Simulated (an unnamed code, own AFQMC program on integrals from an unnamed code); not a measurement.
# C2H8N2+ (doublet): quantum Monte Carlo beside coupled cluster as a vertical ion, def2-TZVP

Aim: compute C2H8N2+ (doublet) with auxiliary-field quantum Monte Carlo on the same integrals as coupled cluster, and set the energies side by side.

The runs use the unnamed code, Gaussian basis, and an in-house AFQMC program on its integrals; all values are calculated; def2-TZVP, frozen cores.

Plan: PBE (unrestricted); CCSD(T) on UHF; r2SCAN (unrestricted); CCSD(T) on UHF; PBE0 (unrestricted); MP2 on UHF; B3LYP (unrestricted); wB97M-V (unrestricted); B2PLYP (unrestricted); Phaseless AFQMC, CISD trial on UHF.

2 further runs of the same task are left out: 2 that didn't finish.

### 1 What is computed

The geometry is that of the parent species, a PBE0/def2-SVP stationary point (not a proven minimum); the ion is not relaxed.

12 atoms, charge 1, spin multiplicity 2.

Atoms are counted from 1 here; the program's logs count them from 0.

Bond lengths: C1–N2 1.442 Å, C1–H5 1.103 Å, C1–H6 1.112 Å, C1–H7 1.100 Å, N2–C3 1.442 Å, N2–N4 1.445 Å, C3–H8 1.100 Å, C3–H9 1.102 Å, C3–H10 1.112 Å, N4–H11 1.023 Å, N4–H12 1.023 Å. Angles: N2–C1–H5 110.0°, N2–C1–H6 112.9°, N2–C1–H7 109.3°, H5–C1–H6 108.0°, H5–C1–H7 107.5°, H6–C1–H7 109.0°, C1–N2–C3 111.3°, C1–N2–N4 107.8°, C3–N2–N4 107.7°, N2–C3–H8 109.3°, N2–C3–H9 110.0°, N2–C3–H10 112.9°, H8–C3–H9 107.5°, H8–C3–H10 109.1°, H9–C3–H10 108.0°, N2–N4–H11 105.1°, N2–N4–H12 105.0°, H11–N4–H12 102.9°.

As a file:

```xyz
12
C2H8N2
C    -0.5537    1.0263   -0.5922
N     0.2364   -0.1546   -0.3483
C     0.9476   -0.0600    0.9023
N    -0.6670   -1.2787   -0.2573
H    -1.0549    0.9491   -1.5712
H    -1.3350    1.1910    0.1815
H     0.1066    1.9049   -0.6280
H     1.6197    0.8099    0.8737
H     1.5727   -0.9562    1.0493
H     0.2700    0.0332    1.7788
H    -1.0804   -1.3633   -1.1892
H    -0.0619   -2.1015   -0.1995
```

### 2 PBE (unrestricted)

The input, in.yaml:

```yaml
crystal:
  periodic: [false, false, false]
  atoms:
    - {symbol: C, position_ang: [-0.553708, 1.026286, -0.592193]}
    - {symbol: N, position_ang: [0.236359, -0.154599, -0.348255]}
    - {symbol: C, position_ang: [0.947600, -0.060016, 0.902315]}
    - {symbol: N, position_ang: [-0.667007, -1.278659, -0.257285]}
    - {symbol: H, position_ang: [-1.054924, 0.949120, -1.571208]}
    - {symbol: H, position_ang: [-1.335005, 1.190965, 0.181510]}
    - {symbol: H, position_ang: [0.106599, 1.904853, -0.628011]}
    - {symbol: H, position_ang: [1.619670, 0.809919, 0.873719]}
    - {symbol: H, position_ang: [1.572709, -0.956167, 1.049255]}
    - {symbol: H, position_ang: [0.270048, 0.033183, 1.778803]}
    - {symbol: H, position_ang: [-1.080447, -1.363337, -1.189179]}
    - {symbol: H, position_ang: [-0.061884, -2.101547, -0.199453]}
basis:
  gaussian: {orbitals: def2-TZVP}
total_charge: 1
magnetization: {spin_polarized: true, initial_magnetization: 1}
hamiltonian: {xc: {name: PBE}}
output: {orbitals: {seedname: orbitals}}
```

The run is started by

```sh
> dft run in.yaml --threads 1 --pin off --events-out ev --progress --plain --max-ram 5632MiB --backend cpu
```

The program printed:

```text
Functional definition: PBE
  name "PBE"
  cite "Perdew, Burke & Ernzerhof, Phys. Rev. Lett. 77, 3865 (1996) doi:10.1103/PhysRevLett.77.3865"
  parent pbe
  parameter kappa = 0.804
  parameter beta = 0.06672455060314922
  exchange = pbe_x(kappa = kappa, mu = beta*pi^2/3)
  correlation = pbe_c(beta = beta)
1022 factors; their error is unknown
mean field evaluation 1: about -5152.5845 eV, gradient 6.4e1 eV
mean field evaluation 2: about -5130.1394 eV, gradient 9.0e1 eV
mean field evaluation 4: about -5170.3933 eV, gradient 1.1e1 eV
mean field evaluation 8: about -5170.8510 eV, gradient 1.9e-1 eV
mean field evaluation 16: about -5170.8119 eV, gradient 3.5e-4 eV
mean field -5170.81192081 eV, -190.0238331877 hartree, gradient 2.7e-5 eV, S^2 0.752266; 0 other end points of the search recorded, 0 dependent functions left out
reference -5170.81195708 eV, -190.0238345206 hartree; 17, 16 occupied and 155, 156 virtual orbitals, 1022 factors
Total energy: -5170.81195708 eV, -190.0238345206 hartree
```

Wall time 4.7 s (1 thread of AMD EPYC 7R13 (Zen 3), shared host); peak memory 4.5 GiB.

From the report: ⟨S²⟩ of the determinant 0.752 (pure doublet: 0.75).

### 3 CCSD(T) on UHF

Edit in.yaml of step 2 so:

```diff
@@ -19,3 +19,2 @@
 magnetization: {spin_polarized: true, initial_magnetization: 1}
-hamiltonian: {xc: {name: PBE}}
-output: {orbitals: {seedname: orbitals}}
+correlation: {method: ccsd_t, electrons: outside_noble_gas, hamiltonian_folder: ham}
```

The run is started by

```sh
> dft run in.yaml --threads 1 --pin off --events-out ev --progress --plain --max-ram 16896MiB --backend cuda --devices 0, --max-vram 18GiB
```

The program printed, cut to the lines that bear on the results:

```text
Functional definition: HF
  name "HF"
  cite "Fock, Z. Phys. 61, 126 (1930) doi:10.1007/BF01340294"
  parent pbe
[...]
1197 factors; integrals over basis functions are off by at most 1.2e-3 eV
[...]
mean field -5144.22014560 eV, -189.0466034731 hartree, gradient 2.3e-6 eV, S^2 0.768243; 0 other end points of the search recorded, 0 dependent functions left out
4 core orbitals not correlated: weight in the atoms' cores, before any rotation towards them, 1.000 or more for the frozen orbitals, at most 0.000 for the correlated occupied ones
reference -5144.22014560 eV, -189.0466034731 hartree; 13, 12 occupied and 155, 156 virtual orbitals, 1197 factors
second order -19.73094734 eV of doubles, -0.00000000 eV of singles
cycle   1  -20.35469944 eV  change   -6.2e-1 eV  update   1.0e-1
[...]
cycle  12  -21.07719008 eV  change    6.9e-6 eV  update   1.3e-5
perturbative correction -0.83233603 eV, -0.0305877849 hartree
Total energy: -5166.12967171 eV, -189.8517637069 hartree
```

It took 9.5 s on 1 × NVIDIA H100 80GB HBM3 with 1 thread of AMD EPYC 7R13 (Zen 3), shared host; peak host memory 4.5 GiB.

From the report: ⟨S²⟩ of the determinant 0.768 (pure doublet: 0.75); correlation -21.9095 eV; T1 0.024; largest double amplitude 0.02.

This run also writes the integrals to the folder ham.

### 4 r2SCAN (unrestricted)

Edit in.yaml of step 3 so:

```diff
@@ -19,2 +19,2 @@
 magnetization: {spin_polarized: true, initial_magnetization: 1}
-correlation: {method: ccsd_t, electrons: outside_noble_gas, hamiltonian_folder: ham}
+hamiltonian: {xc: {name: r2SCAN}}
```

The run is started by

```sh
> dft run in.yaml --threads 1 --pin off --events-out ev --progress --plain --max-ram 5632MiB --backend cpu
```

The program printed:

```text
Functional definition: r2SCAN
  name "r2SCAN"
  cite "Furness, Kaplan, Ning, Perdew & Sun, J. Phys. Chem. Lett. 11, 8208 (2020) doi:10.1021/acs.jpclett.0c02405"
  cite "Furness, Kaplan, Ning, Perdew & Sun, J. Phys. Chem. Lett. 11, 9248 (2020) doi:10.1021/acs.jpclett.0c03077"
  parent r2scan
  parameter k0 = 0.174
  parameter k1 = 0.065
  parameter a1 = 4.9479
  exchange = r2scan_x(k0 = k0, k1 = k1, a1 = a1)
  correlation = r2scan_c
1022 factors; their error is unknown
mean field evaluation 1: about -5159.4278 eV, gradient 5.8e1 eV
mean field evaluation 2: about -5150.4707 eV, gradient 7.1e1 eV
mean field evaluation 4: about -5174.2453 eV, gradient 6.4e0 eV
mean field evaluation 8: about -5174.3995 eV, gradient 2.0e-1 eV
mean field evaluation 16: about -5174.3597 eV, gradient 7.0e-4 eV
mean field -5174.35971580 eV, -190.1542122486 hartree, gradient 4.1e-5 eV, S^2 0.755394; 0 other end points of the search recorded, 0 dependent functions left out
reference -5174.35972805 eV, -190.1542126988 hartree; 17, 16 occupied and 155, 156 virtual orbitals, 1022 factors
Total energy: -5174.35972805 eV, -190.1542126988 hartree
```

Wall time 9 s (1 thread of AMD EPYC 7R13 (Zen 3), shared host); peak memory 4.5 GiB.

From the report: ⟨S²⟩ of the determinant 0.755 (pure doublet: 0.75).

### 5 CCSD(T) on UHF

Edit in.yaml of step 4 so:

```diff
@@ -16,5 +16,5 @@
 basis:
-  gaussian: {orbitals: def2-TZVP}
+  gaussian: {orbitals: def2-TZVPP}
 total_charge: 1
 magnetization: {spin_polarized: true, initial_magnetization: 1}
-hamiltonian: {xc: {name: r2SCAN}}
+correlation: {method: ccsd_t, electrons: outside_noble_gas}
```

The run is started by

```sh
> dft run in.yaml --threads 1 --pin off --events-out ev --progress --plain --max-ram 16896MiB --backend cuda --devices 0, --max-vram 18GiB
```

The program printed, cut to the lines that bear on the results:

```text
Functional definition: HF
  name "HF"
  cite "Fock, Z. Phys. 61, 126 (1930) doi:10.1007/BF01340294"
  parent pbe
[...]
1382 factors; integrals over basis functions are off by at most 9.9e-4 eV
[...]
mean field -5144.33108326 eV, -189.0506803571 hartree, gradient 2.2e-6 eV, S^2 0.768244; 0 other end points of the search recorded, 0 dependent functions left out
4 core orbitals not correlated: weight in the atoms' cores, before any rotation towards them, 1.000 or more for the frozen orbitals, at most 0.000 for the correlated occupied ones
reference -5144.33108326 eV, -189.0506803571 hartree; 13, 12 occupied and 219, 220 virtual orbitals, 1382 factors
second order -20.30163759 eV of doubles, -0.00000000 eV of singles
cycle   1  -20.85386579 eV  change   -5.5e-1 eV  update   1.0e-1
[...]
cycle  12  -21.56827131 eV  change    5.9e-6 eV  update   1.3e-5
perturbative correction -0.86476669 eV, -0.0317795896 hartree
Total energy: -5166.76412126 eV, -189.8750792978 hartree
```

Run time: 8.5 s. Hardware: 1 × NVIDIA H100 80GB HBM3 with 1 thread of AMD EPYC 7R13 (Zen 3), shared host; peak host memory 4.5 GiB.

From the report: ⟨S²⟩ of the determinant 0.768 (pure doublet: 0.75); correlation -22.4330 eV; T1 0.024; largest double amplitude 0.02.

### 6 PBE0 (unrestricted)

Edit in.yaml of step 5 so:

```diff
@@ -16,5 +16,6 @@
 basis:
-  gaussian: {orbitals: def2-TZVPP}
+  gaussian: {orbitals: def2-TZVP}
 total_charge: 1
 magnetization: {spin_polarized: true, initial_magnetization: 1}
-correlation: {method: ccsd_t, electrons: outside_noble_gas}
+hamiltonian: {xc: {name: PBE0}}
+output: {orbitals: {seedname: orbitals}}
```

The run is started by

```sh
> dft run in.yaml --threads 1 --pin off --events-out ev --progress --plain --max-ram 5632MiB --backend cpu
```

The program printed:

```text
Functional definition: PBE0
  name "PBE0"
  cite "Adamo & Barone, J. Chem. Phys. 110, 6158 (1999) doi:10.1063/1.478522"
  cite "Perdew, Burke & Ernzerhof, Phys. Rev. Lett. 77, 3865 (1996) doi:10.1103/PhysRevLett.77.3865"
  parent pbe
  parameter a = 0.25
  parameter kappa = 0.804
  parameter beta = 0.06672455060314922
  exchange = (1 - a)*pbe_x(kappa = kappa, mu = beta*pi^2/3) + a*exact_x
  correlation = pbe_c(beta = beta)
1022 factors; their error is unknown
mean field evaluation 1: about -5159.6225 eV, gradient 5.1e1 eV
mean field evaluation 2: about -5157.3361 eV, gradient 5.5e1 eV
mean field evaluation 4: about -5171.1940 eV, gradient 3.0e0 eV
mean field evaluation 8: about -5171.2232 eV, gradient 1.3e-1 eV
mean field evaluation 16: about -5171.2094 eV, gradient 8.7e-4 eV
mean field -5171.20942285 eV, -190.0384411182 hartree, gradient 7.3e-5 eV, S^2 0.755162; 0 other end points of the search recorded, 0 dependent functions left out
reference -5171.20944991 eV, -190.0384421125 hartree; 17, 16 occupied and 155, 156 virtual orbitals, 1022 factors
Total energy: -5171.20944991 eV, -190.0384421125 hartree
```

Wall time 6 s (1 thread of AMD EPYC 7R13 (Zen 3), shared host); peak memory 4.5 GiB.

From the report: ⟨S²⟩ of the determinant 0.755 (pure doublet: 0.75).

### 7 MP2 on UHF

Edit in.yaml of step 6 so:

```diff
@@ -16,6 +16,5 @@
 basis:
-  gaussian: {orbitals: def2-TZVP}
+  gaussian: {orbitals: "def2-QZVPP.json"}
 total_charge: 1
 magnetization: {spin_polarized: true, initial_magnetization: 1}
-hamiltonian: {xc: {name: PBE0}}
-output: {orbitals: {seedname: orbitals}}
+correlation: {method: mp2, electrons: outside_noble_gas}
```

The run is started by

```sh
> dft run in.yaml --threads 1 --pin off --events-out ev --progress --plain --max-ram 16896MiB --backend cuda --devices 0, --max-vram 18GiB
```

The program printed:

```text
Functional definition: HF
  name "HF"
  cite "Fock, Z. Phys. 61, 126 (1930) doi:10.1007/BF01340294"
  parent pbe
  exchange = exact_x
  correlation = 0
2789 factors; integrals over basis functions are off by at most 9.7e-4 eV
mean field evaluation 1: about -5139.4767 eV, gradient 3.1e1 eV
mean field evaluation 2: about -5139.4789 eV, gradient 3.1e1 eV
mean field evaluation 4: about -5144.4098 eV, gradient 3.3e0 eV
mean field evaluation 8: about -5144.5720 eV, gradient 2.6e-1 eV
mean field -5144.57659919 eV, -189.0597029009 hartree, gradient 1.6e-6 eV, S^2 0.768484; 0 other end points of the search recorded, 0 dependent functions left out
4 core orbitals not correlated: weight in the atoms' cores, before any rotation towards them, 1.000 or more for the frozen orbitals, at most 0.000 for the correlated occupied ones
reference -5144.57659919 eV, -189.0597029009 hartree; 13, 12 occupied and 451, 452 virtual orbitals, 2789 factors
second order -21.64203543 eV of doubles, -0.00000000 eV of singles
Total energy: -5166.21863462 eV, -189.8550330334 hartree
```

Wall time 4.9 s (1 × NVIDIA H100 80GB HBM3 with 1 thread of AMD EPYC 7R13 (Zen 3), shared host); peak host memory 4.5 GiB.

From the report: ⟨S²⟩ of the determinant 0.768 (pure doublet: 0.75).

### 8 B3LYP (unrestricted)

Edit in.yaml of step 7 so:

```diff
@@ -16,5 +16,5 @@
 basis:
-  gaussian: {orbitals: "def2-QZVPP.json"}
+  gaussian: {orbitals: def2-TZVP}
 total_charge: 1
 magnetization: {spin_polarized: true, initial_magnetization: 1}
-correlation: {method: mp2, electrons: outside_noble_gas}
+hamiltonian: {xc: {name: B3LYP}}
```

The run is started by

```sh
> dft run in.yaml --threads 1 --pin off --events-out ev --progress --plain --max-ram 5632MiB --backend cpu
```

The program printed, cut to the lines that bear on the results:

```text
Functional definition: B3LYP
  name "B3LYP"
  cite "Stephens, Devlin, Chabalowski & Frisch, J. Phys. Chem. 98, 11623 (1994) doi:10.1021/j100096a001"
  cite "Becke, Phys. Rev. A 38, 3098 (1988) doi:10.1103/PhysRevA.38.3098"
  cite "Lee, Yang & Parr, Phys. Rev. B 37, 785 (1988) doi:10.1103/PhysRevB.37.785"
  cite "Vosko, Wilk & Nusair, Can. J. Phys. 58, 1200 (1980) doi:10.1139/p80-159"
[...]
1022 factors; their error is unknown
[...]
mean field -5177.52967693 eV, -190.2707061716 hartree, gradient 5.3e-5 eV, S^2 0.754372; 0 other end points of the search recorded, 0 dependent functions left out
reference -5177.52991129 eV, -190.2707147840 hartree; 17, 16 occupied and 155, 156 virtual orbitals, 1022 factors
Total energy: -5177.52991129 eV, -190.2707147840 hartree
```

Run time: 6.5 s. Hardware: 1 thread of AMD EPYC 7R13 (Zen 3), shared host; peak memory 4.5 GiB.

From the report: ⟨S²⟩ of the determinant 0.754 (pure doublet: 0.75).

### 9 wB97M-V (unrestricted)

Edit in.yaml of step 8 so:

```diff
@@ -19,2 +19,3 @@
 magnetization: {spin_polarized: true, initial_magnetization: 1}
-hamiltonian: {xc: {name: B3LYP}}
+hamiltonian: {xc: {name: wB97M-V}}
+output: {orbitals: {seedname: orbitals}}
```

Same command.

The program printed, cut to the lines that bear on the results:

```text
Functional definition: wB97M-V
  name "wB97M-V"
  cite "Mardirossian & Head-Gordon, J. Chem. Phys. 144, 214110 (2016) doi:10.1063/1.4952647"
  cite "Becke, J. Chem. Phys. 107, 8554 (1997) doi:10.1063/1.475007"
  cite "Vydrov & Van Voorhis, J. Chem. Phys. 133, 244103 (2010) doi:10.1063/1.3521275"
  # Of w^i u^j: cxij and so on, Table III.
[...]
  gx(w, u) = 1 - cx + cx01*u + cx10*w
  gss(w, u) = css00 + css04*u^4 + css10*w + css20*w^2 + css43*w^4*u^3
  gos(w, u) = cos00 + cos10*w + (cos20 + cos21*u)*w^2 + (cos60 + cos61*u)*w^6
[...]
      + integral(e_c_pw_mod_opposite_spin*gos(b97_w_opposite, b97_u_opposite)) + vv10(b, c)
1022 factors; their error is unknown
306 factors; integrals over basis functions are off by at most 9.1e-6 eV
[...]
mean field -5174.57698300 eV, -190.1621966709 hartree, gradient 4.4e-5 eV, S^2 0.754104; 0 other end points of the search recorded, 0 dependent functions left out
reference -5174.57702562 eV, -190.1621982374 hartree; 17, 16 occupied and 155, 156 virtual orbitals, 1022 factors
Total energy: -5174.57702562 eV, -190.1621982374 hartree
```

Run time: 20 s. Hardware: 1 thread of AMD EPYC 7R13 (Zen 3), shared host; peak memory 4.5 GiB.

From the report: ⟨S²⟩ of the determinant 0.754 (pure doublet: 0.75).

### 10 B2PLYP (unrestricted)

Edit in.yaml of step 9 so:

```diff
@@ -19,3 +19,3 @@
 magnetization: {spin_polarized: true, initial_magnetization: 1}
-hamiltonian: {xc: {name: wB97M-V}}
-output: {orbitals: {seedname: orbitals}}
+hamiltonian: {xc: {name: B2PLYP}}
+correlation: {electrons: outside_noble_gas}
```

The command is unchanged.

The program printed, cut to the lines that bear on the results:

```text
Functional definition: B2PLYP
  name "B2PLYP"
  cite "Grimme, J. Chem. Phys. 124, 034108 (2006) doi:10.1063/1.2148954"
  cite "Becke, Phys. Rev. A 38, 3098 (1988) doi:10.1103/PhysRevA.38.3098"
  cite "Lee, Yang & Parr, Phys. Rev. B 37, 785 (1988) doi:10.1103/PhysRevB.37.785"
[...]
1197 factors; integrals over basis functions are off by at most 1.2e-3 eV
[...]
mean field -5166.02983906 eV, -189.8480949245 hartree, gradient 5.7e-6 eV, S^2 0.760048; 0 other end points of the search recorded, 0 dependent functions left out
4 core orbitals not correlated: weight in the atoms' cores, before any rotation towards them, 1.000 or more for the frozen orbitals, at most 0.000 for the correlated occupied ones
reference -5166.02998698 eV, -189.8481003607 hartree; 13, 12 occupied and 155, 156 virtual orbitals, 1197 factors
second order -24.27951279 eV of doubles, -0.00000000 eV of singles
Total energy: -5172.58545544 eV, -190.0890093829 hartree
```

Run time: 9 s. Hardware: 1 thread of AMD EPYC 7R13 (Zen 3), shared host; peak memory 5.4 GiB.

From the report: ⟨S²⟩ of the determinant 0.760 (pure doublet: 0.75).

### 11 Phaseless AFQMC, CISD trial on UHF

It reads the integrals that the CCSD(T) run on this determinant wrote.

The run is started by

```sh
> afqmc ham --method phaseless --trial cisd --walkers 300 --populations 10 --least-time 60 --time-step 0.005 --steps-per-block 50 --equilibration-blocks 28 --max-blocks 4000 --target-error 0.0003 --factor-cut 1e-05 --start spin_pure --seed 258 --release-times 0.21,0.42,0.63,0.9 --release-step 0.03 --release-every 5 --taylor-order 6
```

The program printed:

```text
orbitals 168  electrons 13 12  factors 1197 of 1197
reference energy -189.04660347 Eh
CCSD correlation -0.77457252 Eh in 15 cycles, weight of the determinant in the CISD state 0.7767
energy of the start -189.818876 Eh
 block  time / (1/Eh)  mean weight  energy / Eh
     1     0.250  1.0000  -189.796602
     2     0.500  1.0013  -189.815885
     3     0.750  0.9991  -189.825892
     4     1.000  0.9982  -189.835730
     5     1.250  0.9998  -189.853881
     6     1.500  1.0014  -189.848521
     7     1.750  0.9989  -189.844731
     8     2.000  0.9991  -189.850758
     9     2.250  0.9983  -189.850468
    10     2.500  0.9994  -189.856144
    11     2.750  0.9981  -189.853455
    16     4.000  0.9993  -189.850347
    21     5.250  1.0012  -189.848933
    26     6.500  0.9983  -189.852911
    31     7.750  0.9983  -189.854908
    36     9.000  0.9980  -189.852093
    41    10.250  0.9986  -189.849000
    46    11.500  0.9995  -189.850462
    51    12.750  0.9999  -189.839120
    56    14.000  0.9999  -189.861500
    61    15.250  1.0006  -189.852793
    66    16.500  0.9996  -189.858180
    71    17.750  1.0017  -189.850939
    76    19.000  0.9983  -189.842017
    81    20.250  1.0025  -189.849643
    86    21.500  0.9994  -189.854094
    91    22.750  0.9990  -189.855459
    96    24.000  1.0012  -189.841238
   101    25.250  1.0023  -189.855096
   106    26.500  1.0005  -189.868854
   111    27.750  0.9993  -189.848039
   116    29.000  0.9997  -189.857349
   121    30.250  1.0000  -189.847006
   126    31.500  0.9973  -189.847007
   131    32.750  0.9991  -189.860072
   136    34.000  0.9997  -189.856377
   141    35.250  0.9993  -189.861858
   146    36.500  0.9994  -189.848788
   151    37.750  1.0013  -189.855874
   156    39.000  1.0013  -189.859618
   161    40.250  1.0015  -189.854259
   166    41.500  0.9991  -189.843986
   171    42.750  0.9978  -189.845399
   176    44.000  0.9986  -189.854101
   181    45.250  1.0030  -189.858383
   186    46.500  1.0002  -189.858505
   191    47.750  0.9987  -189.851006
   196    49.000  1.0000  -189.846787
   201    50.250  0.9994  -189.842023
   206    51.500  0.9974  -189.853562
   211    52.750  1.0003  -189.860101
   216    54.000  1.0009  -189.859162
   221    55.250  0.9988  -189.852331
   226    56.500  1.0009  -189.854103
   231    57.750  1.0006  -189.849234
   236    59.000  1.0001  -189.854114
error from the spread of 10 populations
released: time / (1/Eh)  energy / Eh  error  mean overlap
  0.21  -189.855182  0.000798  0.9881
  0.42  -189.856100  0.001129  0.9688
  0.63  -189.855533  0.001120  0.9639
  0.90  -189.854808  0.001031  0.9586
energy -189.852110 +/- 0.000803 Eh
```

Energy -5166.1391 ± 0.0219 eV. Caveats: constraint bias not in the error; error above the target.

### 12 All levels side by side

On the UHF determinant, counted from CCSD(T) (a yardstick, not exact):

```csv
level,energy (eV),from CCSD(T) (kJ/mol),statistical error (kJ/mol)
HF,-5144.2201,+2113.9,
MP2,-5163.9511,+210.2,
CCSD,-5165.2973,+80.3,
CCSD(T),-5166.1297,0.0,
"Phaseless AFQMC, CISD trial, step 0.005, 300 walkers",-5166.1391,-0.9,2.1
```

The functionals' totals stand on their own zeros and serve differences with other points: PBE -5170.812 eV; r2SCAN -5174.360 eV; PBE0 -5171.209 eV; B3LYP -5177.530 eV; wB97M-V -5174.577 eV; B2PLYP -5172.585 eV.

### 13 Results

| quantity | value |
| --- | --- |
| Phaseless AFQMC, CISD trial on UHF from CCSD(T) | -0.9 ± 2.1 kJ/mol |

In words: On UHF the phaseless walk with the CISD trial lies -0.9 kJ/mol from CCSD(T), within three error bars. Error bars are statistical and leave out the constraint, the time step and what remains of the start.
